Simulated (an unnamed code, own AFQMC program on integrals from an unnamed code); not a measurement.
# Si₂+ (doublet): AFQMC on the coupled-cluster ladder, 6-31G, part 2 of 4

unnamed code, Gaussian basis, and an in-house AFQMC program on its integrals; all values are calculated; 6-31G, frozen cores.

### 12 CCSDTQ on UHF

File in.yaml:

```yaml
crystal:
  periodic: [false, false, false]
  atoms:
    - {symbol: Si, position_ang: [0.000000, 0.000000, 0.000000]}
    - {symbol: Si, position_ang: [0.000000, 0.000000, 2.286080]}
basis:
  gaussian: {orbitals: 6-31G}
total_charge: 1
magnetization: {spin_polarized: true, initial_magnetization: 1}
correlation: {method: ccsdtq, electrons: outside_noble_gas}
```

Started as:

```sh
dft run in.yaml --threads 1 --pin off --events-out ev --progress --plain --max-ram 16896MiB --backend cuda --devices 0, --max-vram 18GiB
```

Log:

```text
Functional definition: HF
  name "HF"
  cite "Fock, Z. Phys. 61, 126 (1930) doi:10.1007/BF01340294"
  parent pbe
  exchange = exact_x
  correlation = 0
495 factors; integrals over basis functions are off by at most 3.9e-8 eV
mean field evaluation 1: about -15710.1940 eV, gradient 2.6e0 eV
mean field evaluation 2: about -15710.1972 eV, gradient 2.6e0 eV
mean field evaluation 4: about -15710.2885 eV, gradient 1.2e-1 eV
mean field evaluation 8: about -15710.2888 eV, gradient 1.3e-5 eV
mean field evaluation 16: about -15710.3893 eV, gradient 7.3e-1 eV
mean field evaluation 32: about -15711.2242 eV, gradient 1.8e-4 eV
mean field evaluation 64: about -15710.2888 eV, gradient 2.2e-4 eV
mean field evaluation 96: about -15711.9816 eV, gradient 2.7e-6 eV
mean field evaluation 128: about -15712.2105 eV, gradient 9.7e-1 eV
mean field evaluation 160: about -15711.5406 eV, gradient 7.2e-2 eV
mean field evaluation 192: about -15712.1432 eV, gradient 6.1e-1 eV
mean field evaluation 224: about -15712.2594 eV, gradient 5.8e-1 eV
mean field evaluation 256: about -15711.5411 eV, gradient 1.9e-3 eV
mean field evaluation 288: about -15709.4386 eV, gradient 2.0e-1 eV
mean field evaluation 320: about -15712.2726 eV, gradient 5.3e-6 eV
mean field evaluation 352: about -15711.5408 eV, gradient 2.2e-2 eV
mean field evaluation 384: about -15712.2677 eV, gradient 7.7e-2 eV
mean field evaluation 416: about -15711.5347 eV, gradient 4.0e-1 eV
mean field evaluation 448: about -15711.1869 eV, gradient 1.3e0 eV
mean field evaluation 480: about -15711.3210 eV, gradient 2.5e-2 eV
mean field evaluation 512: about -15709.8469 eV, gradient 4.8e0 eV
mean field evaluation 544: about -15710.3255 eV, gradient 5.8e-2 eV
mean field evaluation 576: about -15707.6072 eV, gradient 4.8e0 eV
mean field evaluation 608: about -15708.2332 eV, gradient 5.1e0 eV
mean field evaluation 640: about -15711.9326 eV, gradient 1.5e0 eV
mean field evaluation 672: about -15711.5402 eV, gradient 6.5e-4 eV
mean field evaluation 704: about -15710.3256 eV, gradient 1.0e-2 eV
mean field evaluation 736: about -15709.4387 eV, gradient 1.4e-4 eV
mean field evaluation 768: about -15708.7156 eV, gradient 4.4e-2 eV
mean field evaluation 800: about -15708.1391 eV, gradient 1.7e-1 eV
mean field evaluation 832: about -15708.1936 eV, gradient 8.1e-3 eV
mean field evaluation 864: about -15711.9758 eV, gradient 5.7e-1 eV
mean field evaluation 896: about -15711.3179 eV, gradient 5.7e-1 eV
mean field evaluation 928: about -15710.3256 eV, gradient 2.3e-4 eV
mean field evaluation 960: about -15708.7136 eV, gradient 2.7e-2 eV
mean field evaluation 992: about -15708.8060 eV, gradient 1.4e-2 eV
mean field evaluation 1024: about -15708.1298 eV, gradient 9.9e-1 eV
mean field evaluation 1056: about -15708.1060 eV, gradient 3.0e-2 eV
mean field evaluation 1088: about -15711.5402 eV, gradient 1.4e-3 eV
mean field evaluation 1120: about -15710.3281 eV, gradient 9.9e-3 eV
mean field evaluation 1152: about -15709.4387 eV, gradient 3.4e-4 eV
mean field evaluation 1184: about -15712.0676 eV, gradient 7.2e-3 eV
mean field evaluation 1216: about -15711.5402 eV, gradient 3.2e-4 eV
mean field evaluation 1248: about -15711.5402 eV, gradient 1.0e-3 eV
mean field evaluation 1280: about -15710.2888 eV, gradient 4.6e-2 eV
mean field evaluation 1312: about -15709.2918 eV, gradient 2.7e0 eV
mean field evaluation 1344: about -15708.7157 eV, gradient 8.1e-3 eV
mean field evaluation 1376: about -15711.9808 eV, gradient 3.2e-1 eV
mean field evaluation 1408: about -15711.3209 eV, gradient 2.9e-4 eV
mean field evaluation 1440: about -15710.2888 eV, gradient 1.8e-2 eV
mean field evaluation 1472: about -15709.4387 eV, gradient 2.1e-4 eV
mean field evaluation 1504: about -15708.7152 eV, gradient 2.7e-2 eV
mean field evaluation 1536: about -15711.9725 eV, gradient 7.0e-1 eV
mean field evaluation 1568: about -15712.0531 eV, gradient 7.5e-1 eV
mean field evaluation 1600: about -15710.3256 eV, gradient 3.8e-4 eV
mean field evaluation 1632: about -15708.8060 eV, gradient 3.7e-2 eV
mean field evaluation 1664: about -15708.1946 eV, gradient 3.1e-2 eV
mean field evaluation 1696: about -15712.0956 eV, gradient 1.7e0 eV
mean field evaluation 1728: about -15712.2157 eV, gradient 3.4e-1 eV
mean field evaluation 1760: about -15711.3553 eV, gradient 2.4e-1 eV
mean field evaluation 1792: about -15711.0131 eV, gradient 9.7e-1 eV
mean field evaluation 1824: about -15710.3086 eV, gradient 2.2e-1 eV
mean field evaluation 1856: about -15709.4480 eV, gradient 7.8e-2 eV
mean field evaluation 1888: about -15710.3028 eV, gradient 3.5e-1 eV
mean field evaluation 1920: about -15708.9110 eV, gradient 2.8e-1 eV
mean field evaluation 1952: about -15708.7086 eV, gradient 3.3e-4 eV
mean field evaluation 1984: about -15712.0676 eV, gradient 2.4e-6 eV
mean field -15712.27263378 eV, -577.4153691304 hartree, gradient 5.2e-6 eV, S^2 1.840136; 38 other end points of the search recorded, 0 dependent functions left out
determinant -15712.27263378 eV, -577.4153691304 hartree, with singles and doubles -15714.44788996 eV, -577.4953083206 hartree
determinant -15712.07152028 eV, -577.4079783456 hartree, with singles and doubles -15714.48661203 eV, -577.4967313306 hartree
determinant -15712.06759777 eV, -577.4078341961 hartree, with singles and doubles -15714.48431130 eV, -577.4966467802 hartree
determinant -15711.98164018 eV, -577.4046753130 hartree, with singles and doubles -15714.51386308 eV, -577.4977327881 hartree
determinant -15711.32094967 eV, -577.3803953846 hartree, with singles and doubles -15714.07035253 eV, -577.4814340760 hartree
determinant -15711.22417898 eV, -577.3768391274 hartree, with singles and doubles -15713.58108437 eV, -577.4634538029 hartree
determinant -15710.87604260 eV, -577.3640453512 hartree, with singles and doubles -15713.68926628 eV, -577.4674294146 hartree
determinant -15710.32556111 eV, -577.3438155298 hartree, with singles and doubles -15712.07999918 eV, -577.4082899396 hartree
determinant -15709.43871847 eV, -577.3112246637 hartree, with singles and doubles -15711.82864466 eV, -577.3990528313 hartree
determinant -15708.97437272 eV, -577.2941602722 hartree, with singles and doubles -15711.74000702 eV, -577.3957954582 hartree
determinant -15708.80599838 eV, -577.2879726295 hartree, with singles and doubles -15712.04612436 eV, -577.4070450628 hartree
determinant -15712.27263378 eV, -577.4153691304 hartree, with singles and doubles -15714.48421737 eV, -577.4966433282 hartree
determinant -15712.07152028 eV, -577.4079783456 hartree, with singles and doubles -15714.53921152 eV, -577.4986643261 hartree
determinant -15712.06759777 eV, -577.4078341961 hartree, with singles and doubles -15714.51786070 eV, -577.4978796979 hartree
determinant -15711.98164018 eV, -577.4046753130 hartree, with singles and doubles -15714.54982846 eV, -577.4990544916 hartree
determinant -15711.32094967 eV, -577.3803953846 hartree, with singles and doubles -15714.07127310 eV, -577.4814679064 hartree
10 core orbitals not correlated: weight in the atoms' cores, before any rotation towards them, 1.000 or more for the frozen orbitals, at most 0.000 for the correlated occupied ones
reference -15711.98164018 eV, -577.4046753130 hartree; 4, 3 occupied and 12, 13 virtual orbitals, 495 factors
second order -1.77717164 eV of doubles, -0.00000000 eV of singles
cycle   1  -2.18906321 eV  change   -4.1e-1 eV  update   9.0e-2
cycle   2  -2.52583739 eV  change   -3.4e-1 eV  update   5.0e-2
cycle   3  -2.57961883 eV  change   -5.4e-2 eV  update   3.2e-2
cycle   4  -2.61483009 eV  change   -3.5e-2 eV  update   2.9e-2
cycle   5  -2.61055182 eV  change    4.3e-3 eV  update   2.9e-2
cycle   6  -2.56085236 eV  change    5.0e-2 eV  update   2.9e-2
cycle   7  -2.18783909 eV  change    3.7e-1 eV  update   2.7e-2
cycle   8  -2.48332813 eV  change   -3.0e-1 eV  update   2.3e-2
cycle   9  -2.42138630 eV  change    6.2e-2 eV  update   2.5e-2
cycle  10  -2.29985205 eV  change    1.2e-1 eV  update   2.2e-2
cycle  11  -2.31836587 eV  change   -1.9e-2 eV  update   1.0e-2
cycle  12  -2.16537444 eV  change    1.5e-1 eV  update   1.2e-2
cycle  13  -2.19758789 eV  change   -3.2e-2 eV  update   1.4e-2
cycle  14  -2.25439437 eV  change   -5.7e-2 eV  update   1.0e-2
cycle  15  -2.13783402 eV  change    1.2e-1 eV  update   6.6e-3
cycle  16  -2.18349875 eV  change   -4.6e-2 eV  update   2.1e-2
cycle  17  -2.20569320 eV  change   -2.2e-2 eV  update   1.3e-2
cycle  18  -2.23548760 eV  change   -3.0e-2 eV  update   1.2e-2
cycle  19  -2.30350498 eV  change   -6.8e-2 eV  update   8.5e-3
cycle  20  -2.28661896 eV  change    1.7e-2 eV  update   3.3e-3
cycle  21  -2.28579033 eV  change    8.3e-4 eV  update   1.7e-3
cycle  22  -2.28094973 eV  change    4.8e-3 eV  update   9.7e-4
cycle  23  -2.28226070 eV  change   -1.3e-3 eV  update   4.9e-4
cycle  24  -2.28268665 eV  change   -4.3e-4 eV  update   2.4e-4
cycle  25  -2.28213424 eV  change    5.5e-4 eV  update   1.3e-4
cycle  26  -2.28211959 eV  change    1.5e-5 eV  update   3.9e-5
cycle  27  -2.28209601 eV  change    2.4e-5 eV  update   2.3e-5
cycle  28  -2.28209165 eV  change    4.4e-6 eV  update   1.1e-5
cycle  29  -2.28209389 eV  change   -2.2e-6 eV  update   5.2e-6
cycle  30  -2.28209533 eV  change   -1.4e-6 eV  update   3.1e-6
cycle  31  -2.28209516 eV  change    1.7e-7 eV  update   1.7e-6
cycle  32  -2.28209514 eV  change    2.3e-8 eV  update   1.1e-6
cycle  33  -2.28209389 eV  change    1.2e-6 eV  update   7.2e-7
cycle  34  -2.28209438 eV  change   -4.8e-7 eV  update   4.2e-7
cycle  35  -2.28209385 eV  change    5.2e-7 eV  update   3.1e-7
cycle  36  -2.28209395 eV  change   -9.9e-8 eV  update   1.8e-7
cycle  37  -2.28209410 eV  change   -1.4e-7 eV  update   1.9e-7
cycle  38  -2.28209432 eV  change   -2.2e-7 eV  update   1.5e-7
cycle  39  -2.28209434 eV  change   -2.0e-8 eV  update   1.6e-7
cycle   1  -2.28209344 eV  update   6.3e-7
cycle   2  -2.28209326 eV  change    1.8e-7 eV  update   5.5e-7
cycle   3  -2.28209327 eV  change   -9.5e-9 eV  update   5.5e-7
cycle   4  -2.28209143 eV  change    1.8e-6 eV  update   5.5e-7
cycle   5  -2.28209032 eV  change    1.1e-6 eV  update   3.9e-7
cycle   6  -2.28209014 eV  change    1.8e-7 eV  update   3.1e-7
cycle   7  -2.28209004 eV  change    1.0e-7 eV  update   2.8e-7
cycle   8  -2.28208989 eV  change    1.5e-7 eV  update   2.6e-7
cycle   9  -2.28208973 eV  change    1.6e-7 eV  update   2.5e-7
cycle  10  -2.28208953 eV  change    2.0e-7 eV  update   2.3e-7
cycle  11  -2.28208935 eV  change    1.7e-7 eV  update   2.1e-7
cycle  12  -2.28208911 eV  change    2.5e-7 eV  update   1.5e-7
cycle  13  -2.28208899 eV  change    1.2e-7 eV  update   7.7e-8
the amplitudes ended above the screening CCSD energy; trying again from the screening CCSD amplitudes
cycle   1  -2.56818948 eV  change   -1.2e-6 eV  update   7.0e-2
cycle   2  -2.65765514 eV  change   -8.9e-2 eV  update   4.0e-2
cycle   3  -2.68394901 eV  change   -2.6e-2 eV  update   3.2e-2
cycle   4  -2.61128487 eV  change    7.3e-2 eV  update   3.0e-2
cycle   5  -2.66413543 eV  change   -5.3e-2 eV  update   3.4e-2
cycle   6  -2.73397441 eV  change   -7.0e-2 eV  update   3.4e-2
cycle   7  -2.75646226 eV  change   -2.2e-2 eV  update   3.4e-2
cycle   8  -3.31772507 eV  change   -5.6e-1 eV  update   3.3e-2
cycle   9  -3.02698061 eV  change    2.9e-1 eV  update   3.3e-2
cycle  10  -3.06555165 eV  change   -3.9e-2 eV  update   1.6e-2
cycle  11  -3.10128181 eV  change   -3.6e-2 eV  update   1.3e-2
cycle  12  -3.10995406 eV  change   -8.7e-3 eV  update   9.4e-3
cycle  13  -3.17040146 eV  change   -6.0e-2 eV  update   8.1e-3
cycle  14  -3.16104005 eV  change    9.4e-3 eV  update   9.7e-4
cycle  15  -3.16976199 eV  change   -8.7e-3 eV  update   1.6e-3
cycle  16  -3.17201559 eV  change   -2.3e-3 eV  update   8.2e-4
cycle  17  -3.17121879 eV  change    8.0e-4 eV  update   3.7e-4
cycle  18  -3.17212615 eV  change   -9.1e-4 eV  update   1.9e-4
cycle  19  -3.17180230 eV  change    3.2e-4 eV  update   9.9e-5
cycle  20  -3.17196197 eV  change   -1.6e-4 eV  update   5.8e-5
cycle  21  -3.17193598 eV  change    2.6e-5 eV  update   2.6e-5
cycle  22  -3.17191260 eV  change    2.3e-5 eV  update   1.6e-5
cycle  23  -3.17190822 eV  change    4.4e-6 eV  update   8.2e-6
cycle  24  -3.17190992 eV  change   -1.7e-6 eV  update   3.9e-6
cycle  25  -3.17191035 eV  change   -4.3e-7 eV  update   1.8e-6
cycle  26  -3.17190794 eV  change    2.4e-6 eV  update   1.3e-6
cycle  27  -3.17190996 eV  change   -2.0e-6 eV  update   5.5e-7
cycle  28  -3.17190949 eV  change    4.7e-7 eV  update   3.3e-7
WARN: the amplitudes ended 0.286 eV above the screening CCSD of this reference; a lower solution may exist
WARN: these amplitudes may be one of several solutions (largest doubles amplitude 0.99, level shift 0.00 eV)
Total energy: -15714.26372917 eV, -577.4885405364 hartree
```

Wall time 30 s (1 × NVIDIA H100 80GB HBM3 with 1 thread of AMD EPYC 7R13 (Zen 3), shared host); peak host memory 1.5 GiB.

From the report: ⟨S²⟩ of the determinant 1.787 (pure doublet: 0.75); correlation -2.2821 eV; T1 0.019; largest double amplitude 0.99. The determinant is far from a pure spin state, so its energy mixes those of several spin states (harmless only where they are near-degenerate, as at dissociation). The report flags that the cluster equations may have other roots.

### 13 CCSD(T) on UHF

File in.yaml:

```yaml
crystal:
  periodic: [false, false, false]
  atoms:
    - {symbol: Si, position_ang: [0.000000, 0.000000, 0.000000]}
    - {symbol: Si, position_ang: [0.000000, 0.000000, 2.286080]}
basis:
  gaussian: {orbitals: def2-TZVPP}
total_charge: 1
magnetization: {spin_polarized: true, initial_magnetization: 1}
correlation: {method: ccsd_t, electrons: outside_noble_gas}
```

Launched as before.

Log, shortened:

```text
Functional definition: HF
  name "HF"
  cite "Fock, Z. Phys. 61, 126 (1930) doi:10.1007/BF01340294"
  parent pbe
[...]
501 factors; integrals over basis functions are off by at most 9.3e-4 eV
[...]
mean field -15714.74599412 eV, -577.5062634463 hartree, gradient 4.4e-6 eV, S^2 1.876463; 30 other end points of the search recorded, 0 dependent functions left out
determinant -15714.74599412 eV, -577.5062634463 hartree, with singles and doubles -15718.88411329 eV, -577.6583365209 hartree
[...]
reference -15714.37083826 eV, -577.4924767228 hartree; 4, 3 occupied and 70, 71 virtual orbitals, 501 factors
second order -3.48943766 eV of doubles, -0.00000000 eV of singles
cycle   1  -4.39529571 eV  change    3.3e-7 eV  update   6.5e-6
perturbative correction -0.31813819 eV, -0.0116913629 hartree
WARN: the results are in doubt because among natural orbitals full CI differs from the method by +0.600 eV
Total energy: -15719.08427216 eV, -577.6656922239 hartree
In doubt: among natural orbitals full CI differs from the method by +0.600 eV
```

It took 14 s on 1 × NVIDIA H100 80GB HBM3 with 1 thread of AMD EPYC 7R13 (Zen 3), shared host; peak host memory 1.5 GiB.

From the report: ⟨S²⟩ of the determinant 1.820 (pure doublet: 0.75); correlation -4.7134 eV; T1 0.025; largest double amplitude 0.11. The determinant is far from a pure spin state, so its energy mixes those of several spin states (harmless only where they are near-degenerate, as at dissociation). Mind the lines of doubt at the end of the log.

### 14 CCSD(T) on UHF

Changes to in.yaml since step 13:

```diff
@@ -6,3 +6,3 @@
 basis:
-  gaussian: {orbitals: def2-TZVPP}
+  gaussian: {orbitals: "def2-QZVPP.json"}
 total_charge: 1
```

Launched as before.

Log, shortened:

```text
Functional definition: HF
  name "HF"
  cite "Fock, Z. Phys. 61, 126 (1930) doi:10.1007/BF01340294"
  parent pbe
[...]
829 factors; integrals over basis functions are off by at most 7.4e-4 eV
[...]
mean field -15715.19717596 eV, -577.5228440732 hartree, gradient 2.3e-6 eV, S^2 1.877990; 29 other end points of the search recorded, 0 dependent functions left out
determinant -15715.19717596 eV, -577.5228440732 hartree, with singles and doubles -15719.58910104 eV, -577.6842443432 hartree
[...]
reference -15714.82266735 eV, -577.5090811358 hartree; 4, 3 occupied and 126, 127 virtual orbitals, 829 factors
second order -3.74663776 eV of doubles, -0.00000000 eV of singles
cycle   1  -4.57045267 eV  change   -1.6e-6 eV  update   8.4e-6
perturbative correction -0.33945742 eV, -0.0124748301 hartree
WARN: the results are in doubt because among natural orbitals full CI differs from the method by +0.589 eV
Total energy: -15719.73257744 eV, -577.6895170034 hartree
In doubt: among natural orbitals full CI differs from the method by +0.589 eV
```

Wall time 28 s (1 × NVIDIA H100 80GB HBM3 with 1 thread of AMD EPYC 7R13 (Zen 3), shared host); peak host memory 1.5 GiB.

From the report: ⟨S²⟩ of the determinant 1.821 (pure doublet: 0.75); correlation -4.9099 eV; T1 0.026; largest double amplitude 0.11. The determinant is far from a pure spin state, so its energy mixes those of several spin states (harmless only where they are near-degenerate, as at dissociation). The program marks this result as in doubt; its last lines say why.

### 15 PBE (unrestricted)

File in.yaml:

```yaml
crystal:
  periodic: [false, false, false]
  atoms:
    - {symbol: Si, position_ang: [0.000000, 0.000000, 0.000000]}
    - {symbol: Si, position_ang: [0.000000, 0.000000, 2.286080]}
basis:
  gaussian: {orbitals: def2-TZVP}
total_charge: 1
magnetization: {spin_polarized: true, initial_magnetization: 1}
hamiltonian: {xc: {name: PBE}}
output: {orbitals: {seedname: orbitals}}
```

Started as:

```sh
dft run in.yaml --threads 1 --pin off --events-out ev --progress --plain --max-ram 5632MiB --backend cpu
```

Log, shortened:

```text
Functional definition: PBE
  name "PBE"
  cite "Perdew, Burke & Ernzerhof, Phys. Rev. Lett. 77, 3865 (1996) doi:10.1103/PhysRevLett.77.3865"
  parent pbe
[...]
504 factors; their error is unknown
[...]
mean field -15735.71943755 eV, -578.2770232763 hartree, gradient 7.1e-6 eV, S^2 1.763898; 15 other end points of the search recorded, 0 dependent functions left out
reference -15735.71946974 eV, -578.2770244592 hartree; 14, 13 occupied and 60, 61 virtual orbitals, 504 factors
Total energy: -15735.71946974 eV, -578.2770244592 hartree
```

Wall time 12 s (1 thread of AMD EPYC 7R13 (Zen 3), shared host); peak memory 1.5 GiB.

From the report: ⟨S²⟩ of the determinant 1.764 (pure doublet: 0.75). The determinant is far from a pure spin state, so its energy mixes those of several spin states (harmless only where they are near-degenerate, as at dissociation).

(Continued in part 3 of 4.)
